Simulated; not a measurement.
**C3H5ClO: one molecule under many settings**

How do the results and run time of C3H5ClO respond when the settings are drawn wide?

The runs use an electronic-structure code, Gaussian basis; the settings change from run to run.

## Step 1: The geometry

The structure was relaxed beforehand with PBE0-D4 in a triple-zeta def2 set.

SMILES `CC(Cl)C=O`, 10 atoms, charge 0, spin multiplicity 1.

Atoms are counted from 1 here; the program's logs count them from 0.

Bond lengths: C1–C2 1.504 Å, C1–H6 1.092 Å, C1–H7 1.090 Å, C1–H8 1.090 Å, C2–Cl3 1.793 Å, C2–C4 1.514 Å, C2–H9 1.095 Å, C4–O5 1.197 Å, C4–H10 1.108 Å. Angles: C2–C1–H6 109.3°, C2–C1–H7 110.6°, C2–C1–H8 110.6°, H6–C1–H7 108.0°, H6–C1–H8 109.1°, H7–C1–H8 109.1°, C1–C2–Cl3 112.0°, C1–C2–C4 114.0°, C1–C2–H9 111.6°, Cl3–C2–C4 106.1°, Cl3–C2–H9 105.0°, C4–C2–H9 107.5°, C2–C4–O5 123.4°, C2–C4–H10 114.5°, O5–C4–H10 122.0°.

Geometry (Å):

| atom | x (Å) | y (Å) | z (Å) |
| --- | --- | --- | --- |
| C1 | -0.8862 | -0.5790 | 0.5406 |
| C2 | 0.5025 | -0.1371 | 0.1674 |
| Cl3 | 1.4276 | -1.4430 | -0.6418 |
| C4 | 0.5391 | 1.0491 | -0.7734 |
| O5 | -0.4278 | 1.6934 | -1.0599 |
| H6 | -1.4112 | 0.2492 | 1.0207 |
| H7 | -1.4499 | -0.8655 | -0.3474 |
| H8 | -0.8479 | -1.4240 | 1.2276 |
| H9 | 1.0941 | 0.1243 | 1.0508 |
| H10 | 1.5429 | 1.2815 | -1.1819 |

## Step 2: B2PLYP/def2-TZVP

This run has unrestricted orbitals, atoms shaken by 0.08 Å, high accuracy.

Contents of in.yaml:

```yaml
crystal:
  periodic: [false, false, false]
  atoms:
    - {symbol: C, position_ang: [-0.948730, -0.486295, 0.652708]}
    - {symbol: C, position_ang: [0.443846, -0.114380, 0.068599]}
    - {symbol: Cl, position_ang: [1.317660, -1.488905, -0.687178]}
    - {symbol: C, position_ang: [0.492989, 1.069189, -0.664269]}
    - {symbol: O, position_ang: [-0.360721, 1.718441, -1.097853]}
    - {symbol: H, position_ang: [-1.290738, 0.384894, 1.072411]}
    - {symbol: H, position_ang: [-1.449613, -0.938853, -0.449632]}
    - {symbol: H, position_ang: [-0.864208, -1.359028, 1.202363]}
    - {symbol: H, position_ang: [1.023926, 0.064404, 0.981481]}
    - {symbol: H, position_ang: [1.646809, 1.231907, -1.157043]}
basis:
  gaussian: {orbitals: def2-TZVP}
magnetization: {spin_polarized: true, initial_magnetization: 0}
hamiltonian: {xc: {name: B2PLYP}}
accuracy: high
output: {forces: true}
```

The run is started by

```bash
> dft run in.yaml --threads 4 --pin off --events-out ev --progress --plain --max-ram 10444MiB
```

The log of the run:

```text
Functional definition: B2PLYP
  name "B2PLYP"
  cite "Grimme, J. Chem. Phys. 124, 034108 (2006) doi:10.1063/1.2148954"
  cite "Becke, Phys. Rev. A 38, 3098 (1988) doi:10.1103/PhysRevA.38.3098"
  cite "Lee, Yang & Parr, Phys. Rev. B 37, 785 (1988) doi:10.1103/PhysRevB.37.785"
  parameter a = 0.53
  parameter c = 0.27
  exchange = (1 - a)*b88_x + a*exact_x
  correlation = (1 - c)*lyp_c + c*(mp2_os + mp2_ss)
3461 factors; integrals over basis functions are off by at most 7.4e-9 eV
mean field evaluation 1: about -17741.3454 eV, gradient 3.5e1 eV
mean field evaluation 2: about -17741.4745 eV, gradient 3.5e1 eV
mean field evaluation 4: about -17746.4467 eV, gradient 6.2e0 eV
mean field evaluation 8: about -17746.5929 eV, gradient 5.8e-1 eV
mean field evaluation 16: about -17746.5945 eV, gradient 2.8e-4 eV
mean field -17746.59450119 eV, -652.1753188449 hartree, gradient 7.3e-8 eV, S^2 0.000000; 0 other end points of the search recorded, 0 dependent functions left out
9 core orbitals not correlated: weight in the atoms' cores, before any rotation towards them, 1.000 or more for the frozen orbitals, at most 0.000 for the correlated occupied ones
reference -17746.59452763 eV, -652.1753198165 hartree; 15, 15 occupied and 167, 167 virtual orbitals, 3461 factors
second order -30.07095379 eV of doubles, -0.00000000 eV of singles
the calculation of the forces begins
Total energy: -17754.71368515 eV, -652.4736933520 hartree
Atom 0 at    -0.948730    -0.486295     0.652708 Å, force     1.017846    -2.380271    -7.294557 eV/Å
Atom 1 at     0.443846    -0.114380     0.068599 Å, force    -0.533659    -3.156931     4.897214 eV/Å
Atom 2 at     1.317660    -1.488905    -0.687178 Å, force    -0.282415     0.353811    -0.241227 eV/Å
Atom 3 at     0.492989     1.069189    -0.664269 Å, force     6.471325     0.279326    -4.136096 eV/Å
Atom 4 at    -0.360721     1.718441    -1.097853 Å, force    -3.703880     2.624006    -0.624721 eV/Å
Atom 5 at    -1.290738     0.384894     1.072411 Å, force    -1.700077     1.605112     0.960928 eV/Å
Atom 6 at    -1.449613    -0.938853    -0.449632 Å, force     0.300558     1.807372     3.430635 eV/Å
Atom 7 at    -0.864208    -1.359028     1.202363 Å, force     0.053595    -1.238004     1.668294 eV/Å
Atom 8 at     1.023926     0.064404     0.981481 Å, force     0.485852     0.163807    -0.159521 eV/Å
Atom 9 at     1.646809     1.231907    -1.157043 Å, force    -2.109145    -0.058226     1.499050 eV/Å
Dipole moment:     0.080267    -0.131251     0.425154 e Å
```

It took 55 s on 4 threads of Arm Neoverse V1, shared host; peak memory 1.5 GiB.

Largest force 7.740 eV/Å, dipole 2.17 D, ⟨S²⟩ 0.000.

## Step 3: r2SCANh/6-31++G**

Contents of in.yaml:

```yaml
crystal:
  periodic: [false, false, false]
  atoms:
    - {symbol: C, position_ang: [-0.886188, -0.578973, 0.540626]}
    - {symbol: C, position_ang: [0.502507, -0.137077, 0.167427]}
    - {symbol: Cl, position_ang: [1.427558, -1.443010, -0.641776]}
    - {symbol: C, position_ang: [0.539065, 1.049130, -0.773396]}
    - {symbol: O, position_ang: [-0.427775, 1.693416, -1.059890]}
    - {symbol: H, position_ang: [-1.411232, 0.249236, 1.020744]}
    - {symbol: H, position_ang: [-1.449894, -0.865527, -0.347388]}
    - {symbol: H, position_ang: [-0.847927, -1.423975, 1.227571]}
    - {symbol: H, position_ang: [1.094117, 0.124272, 1.050780]}
    - {symbol: H, position_ang: [1.542867, 1.281509, -1.181895]}
basis:
  gaussian: {orbitals: "6-31++G**"}
hamiltonian: {xc: {name: r2SCANh}}
```

The command is unchanged.

The log of the run:

```text
Functional definition: r2SCANh
  name "r2SCANh"
  cite "Bursch, Neugebauer, Ehlert & Grimme, J. Chem. Phys. 156, 134105 (2022) doi:10.1063/5.0086040"
  cite "Furness, Kaplan, Ning, Perdew & Sun, J. Phys. Chem. Lett. 11, 8208 (2020) doi:10.1021/acs.jpclett.0c02405"
  cite "Furness, Kaplan, Ning, Perdew & Sun, J. Phys. Chem. Lett. 11, 9248 (2020) doi:10.1021/acs.jpclett.0c03077"
  parent r2scan
  parameter a = 0.1
  parameter k0 = 0.174
  parameter k1 = 0.065
  parameter a1 = 4.9479
  exchange = (1 - a)*r2scan_x(k0 = k0, k1 = k1, a1 = a1) + a*exact_x
  correlation = r2scan_c
1284 factors; their error is unknown
mean field evaluation 1: about -17748.0235 eV, gradient 6.5e1 eV
mean field evaluation 2: about -17736.6762 eV, gradient 9.5e1 eV
mean field evaluation 4: about -17757.5858 eV, gradient 8.8e0 eV
mean field evaluation 8: about -17757.7145 eV, gradient 3.4e-1 eV
mean field evaluation 16: about -17757.7148 eV, gradient 9.0e-6 eV
mean field -17757.71475357 eV, -652.5839805825 hartree, gradient 9.3e-6 eV, S^2 0.000000; 0 other end points of the search recorded, 0 dependent functions left out
reference -17757.71478209 eV, -652.5839816304 hartree; 24, 24 occupied and 105, 105 virtual orbitals, 1284 factors
Total energy: -17757.71478209 eV, -652.5839816304 hartree
```

Run time: 2.6 s. Hardware: 4 threads of Arm Neoverse V1, shared host; peak memory 0.26 GiB.

## Step 4: RPA/aug-cc-pVDZ

Options: coordinates scaled by 0.96, density fitting with def2-universal-jkfit, correlated electrons set to all.

Contents of in.yaml:

```yaml
crystal:
  periodic: [false, false, false]
  atoms:
    - {symbol: C, position_ang: [-0.850740, -0.555815, 0.519001]}
    - {symbol: C, position_ang: [0.482407, -0.131594, 0.160730]}
    - {symbol: Cl, position_ang: [1.370456, -1.385290, -0.616105]}
    - {symbol: C, position_ang: [0.517503, 1.007164, -0.742460]}
    - {symbol: O, position_ang: [-0.410664, 1.625679, -1.017494]}
    - {symbol: H, position_ang: [-1.354783, 0.239266, 0.979914]}
    - {symbol: H, position_ang: [-1.391898, -0.830906, -0.333493]}
    - {symbol: H, position_ang: [-0.814009, -1.367016, 1.178468]}
    - {symbol: H, position_ang: [1.050353, 0.119302, 1.008749]}
    - {symbol: H, position_ang: [1.481152, 1.230249, -1.134619]}
basis:
  gaussian: {orbitals: aug-cc-pVDZ, fitting: {mean_field: def2-universal-jkfit}}
hamiltonian: {xc: {name: HF}}
correlation: {method: rpa, electrons: all}
```

Same command.

The log of the run:

```text
Functional definition: HF
  name "HF"
  cite "Fock, Z. Phys. 61, 126 (1930) doi:10.1007/BF01340294"
  parent pbe
  exchange = exact_x
  correlation = 0
520 factors; integrals over basis functions are off by at most 2.1e-1 eV
mean field evaluation 1: about -17707.5066 eV, gradient 4.0e1 eV
mean field evaluation 2: about -17710.3720 eV, gradient 2.3e1 eV
mean field evaluation 4: about -17711.4215 eV, gradient 1.8e0 eV
mean field evaluation 8: about -17711.4318 eV, gradient 2.8e-6 eV
mean field -17711.43176803 eV, -650.8831122356 hartree, gradient 2.8e-6 eV, S^2 0.000000; 0 other end points of the search recorded, 0 dependent functions left out
reference -17711.43176803 eV, -650.8831122356 hartree; 24, 24 occupied and 140, 140 virtual orbitals, 520 factors
Total energy: -17735.43880837 eV, -651.7653546954 hartree
```

Run time: 0.85 s. Hardware: 4 threads of Arm Neoverse V1, shared host.

## Step 5: PBE-QIDH/6-31G*

Contents of in.yaml:

```yaml
crystal:
  periodic: [false, false, false]
  atoms:
    - {symbol: C, position_ang: [-0.886188, -0.578973, 0.540626]}
    - {symbol: C, position_ang: [0.502507, -0.137077, 0.167427]}
    - {symbol: Cl, position_ang: [1.427558, -1.443010, -0.641776]}
    - {symbol: C, position_ang: [0.539065, 1.049130, -0.773396]}
    - {symbol: O, position_ang: [-0.427775, 1.693416, -1.059890]}
    - {symbol: H, position_ang: [-1.411232, 0.249236, 1.020744]}
    - {symbol: H, position_ang: [-1.449894, -0.865527, -0.347388]}
    - {symbol: H, position_ang: [-0.847927, -1.423975, 1.227571]}
    - {symbol: H, position_ang: [1.094117, 0.124272, 1.050780]}
    - {symbol: H, position_ang: [1.542867, 1.281509, -1.181895]}
basis:
  gaussian: {orbitals: "6-31G*"}
hamiltonian: {xc: {name: PBE-QIDH}}
output: {forces: true}
```

Same command.

The log of the run:

```text
Functional definition: PBE-QIDH
  name "PBE-QIDH"
  cite "Brémond, Sancho-García, Pérez-Jiménez & Adamo, J. Chem. Phys. 141, 031101 (2014) doi:10.1063/1.4890314"
  cite "Perdew, Burke & Ernzerhof, Phys. Rev. Lett. 77, 3865 (1996) doi:10.1103/PhysRevLett.77.3865"
  parameter a = 3^(-1/3)
  parameter c = 1/3
  exchange = (1 - a)*pbe_x + a*exact_x
  correlation = (1 - c)*pbe_c + c*(mp2_os + mp2_ss)
888 factors; integrals over basis functions are off by at most 4.9e-4 eV
mean field evaluation 1: about -17735.8728 eV, gradient 3.9e1 eV
mean field evaluation 2: about -17735.8735 eV, gradient 3.9e1 eV
mean field evaluation 4: about -17738.8969 eV, gradient 4.5e0 eV
mean field evaluation 8: about -17738.9498 eV, gradient 3.6e-1 eV
mean field evaluation 16: about -17738.9504 eV, gradient 1.1e-4 eV
mean field -17738.95041685 eV, -651.8944039267 hartree, gradient 3.5e-6 eV, S^2 0.000000; 0 other end points of the search recorded, 0 dependent functions left out
9 core orbitals not correlated: weight in the atoms' cores, before any rotation towards them, 1.000 or more for the frozen orbitals, at most 0.000 for the correlated occupied ones
reference -17738.95042341 eV, -651.8944041678 hartree; 15, 15 occupied and 65, 65 virtual orbitals, 888 factors
second order -21.38581788 eV of doubles, -0.00000000 eV of singles
the calculation of the forces begins
Total energy: -17746.07902937 eV, -652.1563756049 hartree
Atom 0 at    -0.886188    -0.578973     0.540626 Å, force    -0.111867     0.025532    -0.018419 eV/Å
Atom 1 at     0.502507    -0.137077     0.167427 Å, force     0.239709    -0.009058     0.039011 eV/Å
Atom 2 at     1.427558    -1.443010    -0.641776 Å, force    -0.056640     0.012925     0.051823 eV/Å
Atom 3 at     0.539065     1.049130    -0.773396 Å, force     0.626703    -0.331166     0.059349 eV/Å
Atom 4 at    -0.427775     1.693416    -1.059890 Å, force    -0.555522     0.347094    -0.113705 eV/Å
Atom 5 at    -1.411232     0.249236     1.020744 Å, force     0.057626    -0.063846    -0.038241 eV/Å
Atom 6 at    -1.449894    -0.865527    -0.347388 Å, force     0.051975     0.017746     0.062926 eV/Å
Atom 7 at    -0.847927    -1.423975     1.227571 Å, force    -0.005821     0.060538    -0.051149 eV/Å
Atom 8 at     1.094117     0.124272     1.050780 Å, force    -0.093191    -0.034210    -0.060150 eV/Å
Atom 9 at     1.542867     1.281509    -1.181895 Å, force    -0.152971    -0.025555     0.068555 eV/Å
Dipole moment:     0.108031    -0.016532     0.354673 e Å
```

It took 3.1 s on 4 threads of Arm Neoverse V1, shared host.

Largest force 0.711 eV/Å, dipole 1.78 D.

## Step 6: B3LYP5/def2-SVP

This run has charge -1, multiplicity 2, restricted open-shell orbitals, density fitting with def2-universal-jkfit, high accuracy.

in.yaml: that of step 5 with these lines changed.

```diff
@@ -14,4 +14,7 @@
 basis:
-  gaussian: {orbitals: "6-31G*"}
-hamiltonian: {xc: {name: PBE-QIDH}}
+  gaussian: {orbitals: def2-SVP, fitting: {mean_field: def2-universal-jkfit}}
+total_charge: -1
+magnetization: {spin_polarized: false, initial_magnetization: 1}
+hamiltonian: {xc: {name: B3LYP5}}
+accuracy: high
 output: {forces: true}
```

Launched as before.

The log of the run:

```text
Functional definition: B3LYP5
  name "B3LYP5"
  cite "Stephens, Devlin, Chabalowski & Frisch, J. Phys. Chem. 98, 11623 (1994) doi:10.1021/j100096a001"
  cite "Becke, Phys. Rev. A 38, 3098 (1988) doi:10.1103/PhysRevA.38.3098"
  cite "Lee, Yang & Parr, Phys. Rev. B 37, 785 (1988) doi:10.1103/PhysRevB.37.785"
  cite "Vosko, Wilk & Nusair, Can. J. Phys. 58, 1200 (1980) doi:10.1139/p80-159"
  parameter a0 = 0.2
  parameter ax = 0.72
  parameter ac = 0.81
  exchange = (1 - a0 - ax)*slater_x + ax*b88_x + a0*exact_x
  correlation = (1 - ac)*vwn5_c + ac*lyp_c
520 factors; integrals over basis functions are off by at most 2.4e-1 eV
mean field evaluation 1: about -17743.9523 eV, gradient 4.2e1 eV
mean field evaluation 2: about -17743.9500 eV, gradient 4.2e1 eV
mean field evaluation 4: about -17747.1466 eV, gradient 2.0e1 eV
mean field evaluation 8: about -17748.1774 eV, gradient 1.7e-1 eV
mean field evaluation 16: about -17748.1775 eV, gradient 1.3e-4 eV
mean field evaluation 32: about -17742.8508 eV, gradient 3.8e1 eV
mean field -17748.17749759 eV, -652.2334928897 hartree, gradient 1.8e-8 eV, S^2 0.750000; 2 other end points of the search recorded, 0 dependent functions left out
the calculation of the forces begins
reference -17748.17753531 eV, -652.2334942758 hartree; 25, 24 occupied and 74, 75 virtual orbitals, 520 factors
Total energy: -17748.17753531 eV, -652.2334942758 hartree
Atom 0 at    -0.886188    -0.578973     0.540626 Å, force     0.155157     0.150792     0.087255 eV/Å
Atom 1 at     0.502507    -0.137077     0.167427 Å, force    -0.630791     3.416653    -0.232822 eV/Å
Atom 2 at     1.427558    -1.443010    -0.641776 Å, force     1.791945    -3.138617    -0.956541 eV/Å
Atom 3 at     0.539065     1.049130    -0.773396 Å, force     3.698678    -3.337504     2.240199 eV/Å
Atom 4 at    -0.427775     1.693416    -1.059890 Å, force    -5.601789     3.698743    -1.824987 eV/Å
Atom 5 at    -1.411232     0.249236     1.020744 Å, force    -0.280466     0.319323     0.130600 eV/Å
Atom 6 at    -1.449894    -0.865527    -0.347388 Å, force    -0.196049    -0.066124    -0.322727 eV/Å
Atom 7 at    -0.847927    -1.423975     1.227571 Å, force    -0.066584    -0.416497     0.297177 eV/Å
Atom 8 at     1.094117     0.124272     1.050780 Å, force     0.365370    -0.606377     0.607021 eV/Å
Atom 9 at     1.542867     1.281509    -1.181895 Å, force     0.764528    -0.020391    -0.025176 eV/Å
Dipole moment:     0.093532    -0.695732     0.462804 e Å
```

It took 4.1 s on 4 threads of Arm Neoverse V1, shared host; peak memory 0.28 GiB.

Largest force 6.956 eV/Å.

## Step 7: rPW86-PBE/cc-pVDZ

Set apart from the defaults: D3(BJ) dispersion.

in.yaml: that of step 6 with these lines changed.

```diff
@@ -14,7 +14,4 @@
 basis:
-  gaussian: {orbitals: def2-SVP, fitting: {mean_field: def2-universal-jkfit}}
-total_charge: -1
-magnetization: {spin_polarized: false, initial_magnetization: 1}
-hamiltonian: {xc: {name: B3LYP5}}
-accuracy: high
+  gaussian: {orbitals: cc-pVDZ}
+hamiltonian: {xc: {name: rPW86-PBE}, dispersion: d3bj}
 output: {forces: true}
```

The command is unchanged.

The log of the run:

```text
Functional definition: rPW86-PBE
  name "rPW86-PBE"
  cite "Murray, Lee & Langreth, J. Chem. Theory Comput. 5, 2754 (2009) doi:10.1021/ct900365q"
  cite "Perdew, Burke & Ernzerhof, Phys. Rev. Lett. 77, 3865 (1996) doi:10.1103/PhysRevLett.77.3865"
  parent pbe
  exchange = rpw86_x
  correlation = pbe_c
1229 factors; their error is unknown
mean field evaluation 1: about -17774.3293 eV, gradient 6.3e1 eV
mean field evaluation 2: about -17751.8764 eV, gradient 1.2e2 eV
mean field evaluation 4: about -17783.3356 eV, gradient 1.1e1 eV
mean field evaluation 8: about -17783.5685 eV, gradient 2.1e-1 eV
mean field evaluation 16: about -17783.5053 eV, gradient 2.5e-4 eV
mean field -17783.50531593 eV, -653.5317662677 hartree, gradient 1.2e-5 eV, S^2 0.000000; 0 other end points of the search recorded, 0 dependent functions left out
the calculation of the forces begins
reference -17783.50540200 eV, -653.5317694308 hartree; 24, 24 occupied and 75, 75 virtual orbitals, 1229 factors
Total energy: -17783.72654188 eV, -653.5398961713 hartree
Atom 0 at    -0.886188    -0.578973     0.540626 Å, force     0.007070     0.002121     0.049958 eV/Å
Atom 1 at     0.502507    -0.137077     0.167427 Å, force    -0.174309     0.215790     0.141733 eV/Å
Atom 2 at     1.427558    -1.443010    -0.641776 Å, force     0.514579    -0.729960    -0.404735 eV/Å
Atom 3 at     0.539065     1.049130    -0.773396 Å, force     0.941423    -0.551691     0.309295 eV/Å
Atom 4 at    -0.427775     1.693416    -1.059890 Å, force    -1.573630     1.014411    -0.456042 eV/Å
Atom 5 at    -1.411232     0.249236     1.020744 Å, force    -0.247980     0.361713     0.208718 eV/Å
Atom 6 at    -1.449894    -0.865527    -0.347388 Å, force    -0.272609    -0.126614    -0.396890 eV/Å
Atom 7 at    -0.847927    -1.423975     1.227571 Å, force    -0.015330    -0.369297     0.307274 eV/Å
Atom 8 at     1.094117     0.124272     1.050780 Å, force     0.259270     0.121815     0.416642 eV/Å
Atom 9 at     1.542867     1.281509    -1.181895 Å, force     0.561516     0.061712    -0.175953 eV/Å
Dipole moment:     0.075755    -0.030857     0.321242 e Å
```

Run time: 2.6 s. Hardware: 4 threads of Arm Neoverse V1, shared host.

Largest force 1.927 eV/Å, dipole 1.59 D.

## Step 8: PBE0-DH/x2c-TZVPPall

Options: unrestricted orbitals, high accuracy.

in.yaml: that of step 7 with these lines changed.

```diff
@@ -14,4 +14,6 @@
 basis:
-  gaussian: {orbitals: cc-pVDZ}
-hamiltonian: {xc: {name: rPW86-PBE}, dispersion: d3bj}
+  gaussian: {orbitals: x2c-TZVPPall}
+magnetization: {spin_polarized: true, initial_magnetization: 0}
+hamiltonian: {xc: {name: PBE0-DH}}
+accuracy: high
 output: {forces: true}
```

Launched as before.

The log of the run:

```text
Functional definition: PBE0-DH
  name "PBE0-DH"
  cite "Brémond & Adamo, J. Chem. Phys. 135, 024106 (2011) doi:10.1063/1.3604569"
  cite "Perdew, Burke & Ernzerhof, Phys. Rev. Lett. 77, 3865 (1996) doi:10.1103/PhysRevLett.77.3865"
  parameter a = 1/2
  parameter c = 1/8
  exchange = (1 - a)*pbe_x + a*exact_x
  correlation = (1 - c)*pbe_c + c*(mp2_os + mp2_ss)
4120 factors; integrals over basis functions are off by at most 1.3e-8 eV
mean field evaluation 1: about -17786.5066 eV, gradient 3.4e1 eV
mean field evaluation 2: about -17786.6306 eV, gradient 3.4e1 eV
mean field evaluation 4: about -17791.1101 eV, gradient 6.9e0 eV
mean field evaluation 8: about -17791.2912 eV, gradient 6.3e-1 eV
mean field evaluation 16: about -17791.2928 eV, gradient 2.3e-4 eV
mean field -17791.29281192 eV, -653.8179514665 hartree, gradient 2.4e-8 eV, S^2 0.000000; 0 other end points of the search recorded, 0 dependent functions left out
9 core orbitals not correlated: weight in the atoms' cores, before any rotation towards them, 1.000 or more for the frozen orbitals, at most 0.000 for the correlated occupied ones
reference -17791.29281362 eV, -653.8179515293 hartree; 15, 15 occupied and 212, 212 virtual orbitals, 4120 factors
second order -30.76336536 eV of doubles, -0.00000000 eV of singles
the calculation of the forces begins
Total energy: -17795.13823430 eV, -653.9592681324 hartree
Relativity: scalar
Atom 0 at    -0.886188    -0.578973     0.540626 Å, force    -0.050935    -0.007870    -0.005376 eV/Å
Atom 1 at     0.502507    -0.137077     0.167427 Å, force     0.089126    -0.002346     0.024283 eV/Å
Atom 2 at     1.427558    -1.443010    -0.641776 Å, force    -0.110600     0.138674     0.084183 eV/Å
Atom 3 at     0.539065     1.049130    -0.773396 Å, force    -0.063989     0.062232    -0.061888 eV/Å
Atom 4 at    -0.427775     1.693416    -1.059890 Å, force     0.238438    -0.159923     0.082269 eV/Å
Atom 5 at    -1.411232     0.249236     1.020744 Å, force     0.081063    -0.109490    -0.069206 eV/Å
Atom 6 at    -1.449894    -0.865527    -0.347388 Å, force     0.086962     0.038810     0.117237 eV/Å
Atom 7 at    -0.847927    -1.423975     1.227571 Å, force     0.004988     0.115761    -0.098427 eV/Å
Atom 8 at     1.094117     0.124272     1.050780 Å, force    -0.094063    -0.042175    -0.137897 eV/Å
Atom 9 at     1.542867     1.281509    -1.181895 Å, force    -0.180990    -0.033671     0.064822 eV/Å
Dipole moment:     0.134307    -0.073646     0.354346 e Å
```

It took 85 s on 4 threads of Arm Neoverse V1, shared host; peak memory 2 GiB.

Largest force 0.299 eV/Å, dipole 1.85 D, ⟨S²⟩ 0.000.

[end of part 1 of 2]
